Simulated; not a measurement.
KI:
```cif
data_IK
_chemical_formula_sum 'K1 I1'
_space_group_name_H-M_alt 'P 1'
_space_group_IT_number 1
_cell_length_a 4.95427
_cell_length_b 4.95427
_cell_length_c 4.95427
_cell_angle_alpha 60.000
_cell_angle_beta 60.000
_cell_angle_gamma 60.000
loop_
_space_group_symop_operation_xyz
  'x, y, z'
loop_
_atom_site_label
_atom_site_type_symbol
_atom_site_fract_x
_atom_site_fract_y
_atom_site_fract_z
_atom_site_occupancy
K1 K 0.00000 0.00000 0.00000 1
I1 I 0.50000 0.50000 0.50000 1
```

A property workflow with PBEsol (plane waves, PAW), all on one shared machine, so costs are rough. They are CPU times relative to one bare SCF run on the 7×7×7 mesh. The meshes differ between steps, as listed; the DOS took a further 10×10×10 mesh.

```csv
step,"k-mesh, cutoff",relative cost
first relaxation (coarse mesh),"6×6×6, 420 eV",4
final relaxation,"7×7×7, 420 eV",…
"SCF, bands and DOS","7×7×7, 420 eV",…
effective masses,"7×7×7, 420 eV",…
optical spectrum (independent particles),"6×6×6, 420 eV",8
SCF and bands with spin–orbit coupling,"6×6×6, 420 eV",20
HSE06 SCF and levels,"5×5×5, 420 eV",60
elastic tensor (finite strains),"7×7×7, 420 eV",9
ε∞ and Born charges (DFPT),"7×7×7, 420 eV",10
six volumes for the equation of state,"7×7×7, 420 eV",6
```

**Question.** Estimate the withheld costs.

**Answer.** 
- final relaxation, relative cost: 3
- SCF, bands and DOS, relative cost: 7
- effective masses, relative cost: 2

What the dearer levels buy for the gap (measured 6.10 eV: temperature not stated; as given in arXiv:cond-mat/9809176):

```json
[
 {"level": "PBEsol", "k-mesh, cutoff": "7×7×7, 420 eV", "gap (eV)": "3.87", "relative cost of the whole step": "7 (with bands and DOS)", "miss (eV)": "-2.23"},
 {"level": "PBEsol + spin–orbit", "k-mesh, cutoff": "6×6×6, 420 eV", "gap (eV)": "3.55", "relative cost of the whole step": "20 (with bands)", "miss (eV)": "-2.55"},
 {"level": "HSE06", "k-mesh, cutoff": "5×5×5, 420 eV", "gap (eV)": "5.03", "relative cost of the whole step": "60", "miss (eV)": "-1.07"}
]
```

The cheapest level within 30 % of the measured gap is HSE06.

Two routes to the bulk modulus. The equation of state gives 12.2 GPa at cost 6; the elastic tensor gives K_Reuss = 12.2 GPa at cost 9, with the shear constants besides. The costs lie within a factor of two. The moduli differ by 0.2 %.

Two routes to ε∞ (mean of the diagonal, meshes as listed). Independent particles give 3.34 at cost 8; DFPT with local fields gives 2.95 at cost 10 (that run also yields Born charges); measured 2.65.

Space group Fm-3m (rock salt). Symmetry was held in the PBEsol relaxation. Spin–orbit coupling is left out wherever it is not named.

Potentials: the later of the program's two PAW sets.
